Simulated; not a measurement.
# H2O+ (doublet): one geometry, many settings at distance O1–H2 = 1.831 Å, part 2 of 2

Gaussian basis; the settings change from run to run. Earlier steps stand in the parts before.

## Step 9: BCCD(T) on UHF/def2-SVPD

File in.yaml:

```yaml
crystal:
  periodic: [false, false, false]
  atoms:
    - {symbol: O, position_ang: [0.000000, -0.091227, 0.037859]}
    - {symbol: H, position_ang: [0.000000, 0.961930, -1.459947]}
    - {symbol: H, position_ang: [0.000000, 0.486144, 0.858999]}
basis:
  gaussian: {orbitals: def2-SVPD}
total_charge: 1
magnetization: {spin_polarized: true, initial_magnetization: 1}
correlation: {method: bccd_t, electrons: valence, diis_vectors: 4}
accuracy: high
```

The run is started by

```
dft run in.yaml --threads 1 --pin off --events-out ev --progress --plain --max-ram 2393MiB
```

Log:

```text
Functional definition: HF
  name "HF"
  cite "Fock, Z. Phys. 61, 126 (1930) doi:10.1007/BF01340294"
  parent pbe
  exchange = exact_x
  correlation = 0
717 factors; integrals over basis functions are off by at most 2.8e-9 eV
mean field evaluation 1: about -2048.1844 eV, gradient 3.2e1 eV
mean field evaluation 2: about -2048.1912 eV, gradient 3.2e1 eV
mean field evaluation 4: about -2052.5439 eV, gradient 1.7e0 eV
mean field evaluation 8: about -2052.5226 eV, gradient 1.0e0 eV
mean field evaluation 16: about -2052.9217 eV, gradient 1.3e-8 eV
mean field evaluation 32: about -2052.9217 eV, gradient 1.6e-6 eV
mean field evaluation 64: about -2051.7881 eV, gradient 4.9e0 eV
mean field evaluation 96: about -2051.3314 eV, gradient 1.3e-5 eV
mean field evaluation 128: about -2051.2474 eV, gradient 1.2e0 eV
mean field evaluation 160: about -2051.3300 eV, gradient 1.8e-1 eV
mean field evaluation 192: about -2048.7783 eV, gradient 2.4e-1 eV
mean field evaluation 224: about -2050.5457 eV, gradient 6.1e0 eV
mean field evaluation 256: about -2047.6183 eV, gradient 5.4e-4 eV
mean field evaluation 288: about -2047.2001 eV, gradient 5.1e0 eV
mean field evaluation 320: about -2048.1711 eV, gradient 1.6e-3 eV
mean field evaluation 352: about -2052.3303 eV, gradient 7.6e-1 eV
mean field evaluation 384: about -2052.9217 eV, gradient 2.2e-4 eV
mean field evaluation 416: about -2046.7387 eV, gradient 4.8e-2 eV
mean field -2052.92171602 eV, -75.4434815434 hartree, gradient 7.5e-8 eV, S^2 1.256190; 8 other end points of the search recorded, 0 dependent functions left out
determinant -2052.92171602 eV, -75.4434815434 hartree, with singles and doubles -2057.73414008 eV, -75.6203348655 hartree
determinant -2051.33137909 eV, -75.3850377391 hartree, with singles and doubles -2056.24098685 eV, -75.5654624966 hartree
determinant -2050.11224185 eV, -75.3402352719 hartree, with singles and doubles -2053.90168477 eV, -75.4794947308 hartree
1 core orbitals not correlated: weight in the atoms' cores, before any rotation towards them, 1.000 or more for the frozen orbitals, at most 0.000 for the correlated occupied ones
reference -2052.92171602 eV, -75.4434815434 hartree; 4, 3 occupied and 34, 35 virtual orbitals, 717 factors
second order -3.87124051 eV of doubles, -0.00000000 eV of singles
cycle   1  -4.27835509 eV  change   -4.6e-1 eV  update   7.1e-2
cycle   2  -4.68557683 eV  change   -4.1e-1 eV  update   5.2e-2
cycle   3  -4.81893710 eV  change   -1.3e-1 eV  update   3.8e-2
cycle   4  -4.83833217 eV  change   -1.9e-2 eV  update   2.7e-2
cycle   5  -4.88444069 eV  change   -4.6e-2 eV  update   1.4e-2
cycle   6  -4.81851091 eV  change    6.6e-2 eV  update   8.1e-3
cycle   7  -4.86847943 eV  change   -5.0e-2 eV  update   5.1e-3
cycle   8  -4.84478614 eV  change    2.4e-2 eV  update   2.8e-3
cycle   9  -4.85156712 eV  change   -6.8e-3 eV  update   1.8e-3
cycle  10  -4.85336179 eV  change   -1.8e-3 eV  update   9.0e-4
cycle  11  -4.85371619 eV  change   -3.5e-4 eV  update   4.1e-4
cycle  12  -4.85388824 eV  change   -1.7e-4 eV  update   2.3e-4
cycle  13  -4.85430734 eV  change   -4.2e-4 eV  update   1.4e-4
cycle  14  -4.85455495 eV  change   -2.5e-4 eV  update   6.5e-5
cycle  15  -4.85460430 eV  change   -4.9e-5 eV  update   2.9e-5
cycle  16  -4.85459991 eV  change    4.4e-6 eV  update   1.9e-5
cycle  17  -4.85459290 eV  change    7.0e-6 eV  update   1.3e-5
cycle  18  -4.85459021 eV  change    2.7e-6 eV  update   8.2e-6
cycle  19  -4.85458840 eV  change    1.8e-6 eV  update   5.3e-6
cycle  20  -4.85458597 eV  change    2.4e-6 eV  update   3.2e-6
cycle  21  -4.85458357 eV  change    2.4e-6 eV  update   1.6e-6
cycle  22  -4.85458137 eV  change    2.2e-6 eV  update   8.4e-7
cycle  23  -4.85458070 eV  change    6.7e-7 eV  update   3.8e-7
cycle  24  -4.85458040 eV  change    2.9e-7 eV  update   2.6e-7
cycle  25  -4.85458029 eV  change    1.1e-7 eV  update   1.9e-7
cycle  26  -4.85458033 eV  change   -3.9e-8 eV  update   1.5e-7
cycle  27  -4.85458032 eV  change    8.6e-9 eV  update   1.5e-7
cycle  28  -4.85457863 eV  change    1.7e-6 eV  update   1.8e-7
cycle  29  -4.85457839 eV  change    2.4e-7 eV  update   1.1e-7
cycle  30  -4.85457831 eV  change    8.1e-8 eV  update   8.3e-8
cycle  31  -4.85457823 eV  change    8.0e-8 eV  update   4.1e-8
cycle  32  -4.85457821 eV  change    1.9e-8 eV  update   2.3e-8
cycle  33  -4.85457820 eV  change    1.0e-8 eV  update   8.9e-9
cycle  34  -4.85457820 eV  change    3.1e-9 eV  update   4.3e-9
cycle  35  -4.85457819 eV  change    2.7e-9 eV  update   2.1e-9
cycle  36  -4.85457819 eV  change    1.4e-9 eV  update   1.2e-9
cycle  37  -4.85457819 eV  change   8.8e-10 eV  update  6.8e-10
cycle  38  -4.85457819 eV  change   2.2e-10 eV  update  4.5e-10
cycle  39  -4.85457819 eV  change  -2.3e-10 eV  update  3.2e-10
cycle  40  -4.85457819 eV  change  -8.0e-11 eV  update  1.5e-10
cycle  41  -4.85457819 eV  change  -4.8e-11 eV  update  4.4e-11
perturbative correction -0.15719133 eV, -0.0057766747 hartree
WARN: these amplitudes may be one of several solutions (largest doubles amplitude 0.14, level shift 0.65 eV)
Total energy: -2057.93348554 eV, -75.6276606761 hartree
```

Run time: 2.5 s. Hardware: 1 thread of AMD EPYC 9B45, shared host.

From the report: ⟨S²⟩ of the determinant 1.256 (pure doublet: 0.75); correlation -5.0118 eV; largest double amplitude 0.14. The determinant is far from a pure spin state, so its energy mixes those of several spin states (harmless only where they are near-degenerate, as at dissociation). The report flags that the cluster equations may have other roots.

## Step 10: HF/def2-TZVP

Changes to in.yaml since step 9:

```diff
@@ -7,6 +7,7 @@
 basis:
-  gaussian: {orbitals: def2-SVPD}
+  gaussian: {orbitals: def2-TZVP}
 total_charge: 1
 magnetization: {spin_polarized: true, initial_magnetization: 1}
-correlation: {method: bccd_t, electrons: valence, diis_vectors: 4}
+hamiltonian: {xc: hf, pseudopotentials: {relativity: scalar}}
 accuracy: high
+output: {forces: true, orbitals: {seedname: orbitals}}
```

The command is unchanged.

Log:

```text
Functional definition: HF
  name "HF"
  cite "Fock, Z. Phys. 61, 126 (1930) doi:10.1007/BF01340294"
  parent pbe
  exchange = exact_x
  correlation = 0
647 factors; integrals over basis functions are off by at most 3.3e-9 eV
mean field evaluation 1: about -2051.8288 eV, gradient 3.5e1 eV
mean field evaluation 2: about -2051.8296 eV, gradient 3.5e1 eV
mean field evaluation 4: about -2056.3055 eV, gradient 1.8e0 eV
mean field evaluation 8: about -2056.2477 eV, gradient 1.3e0 eV
mean field evaluation 16: about -2056.7486 eV, gradient 1.0e-8 eV
mean field evaluation 32: about -2056.7486 eV, gradient 1.9e-7 eV
mean field evaluation 64: about -2051.4864 eV, gradient 6.1e0 eV
mean field -2056.74864154 eV, -75.5841184624 hartree, gradient 2.1e-8 eV, S^2 1.299223; 2 other end points of the search recorded, 0 dependent functions left out
the calculation of the forces begins
reference -2056.74864154 eV, -75.5841184624 hartree; 5, 4 occupied and 38, 39 virtual orbitals, 647 factors
Total energy: -2056.74864154 eV, -75.5841184624 hartree
Relativity: scalar
Atom 0 at     0.000000    -0.091227     0.037859 Å, force     0.000000     1.125933    -1.134674 eV/Å
Atom 1 at     0.000000     0.961930    -1.459947 Å, force     0.000000    -1.059815     1.845318 eV/Å
Atom 2 at     0.000000     0.486144     0.858999 Å, force    -0.000000    -0.066119    -0.710645 eV/Å
Dipole moment:     0.000000     0.504753    -0.065092 e Å
```

Wall time 0.24 s (1 thread of AMD EPYC 9B45, shared host).

From the report: ⟨S²⟩ of the determinant 1.299 (pure doublet: 0.75). The determinant is far from a pure spin state, so its energy mixes those of several spin states (harmless only where they are near-degenerate, as at dissociation).

## Step 11: All runs side by side

 † marks a result that the program doubts.

```csv
level,correlated,functions,energy (eV),time
CCSD on ROHF/cc-pVDZ,all,24,-2059.4660,0.42 s
"CASCI(5,6)/def2-SVP (mean of several states)",,24,-2050.1185,0.06 s
"MRCISD+Q(relaxed)(3,3)/cc-pVDZ",all,24,-2059.6315,0.27 s
"CASSCF(1,9)/aug-cc-pVDZ (mean of several states)",,41,-2046.7965,0.39 s
"NEVPT4(SD)(7,6)/def2-mTZVP",valence,30,-2060.2454,0.36 s
CISD/6-31G*,outside noble gas,19,-2058.5093,0.18 s
CCSD on UHF/STO-3G †,outside noble gas,7,-2029.4172,0.15 s
BCCD(T) on UHF/def2-SVPD †,valence,39,-2057.9335,2.5 s
HF/def2-TZVP (relativity set),,43,-2056.7486,0.24 s
```

## Step 12: What came out

This closing draws on all 2 parts.

| quantity | value |
| --- | --- |
| runs | 9 |
| quickest | CASCI(5,6)/def2-SVP (mean of several states), 0.06 s |
| slowest | BCCD(T) on UHF/def2-SVPD †, 2.5 s |

Total energies in different bases, with other cores or another treatment of relativity can't be set against each other. BCCD(T) on UHF/def2-SVPD † took 42 times as long as CASCI(5,6)/def2-SVP (mean of several states); the jobs differ in more than the method.
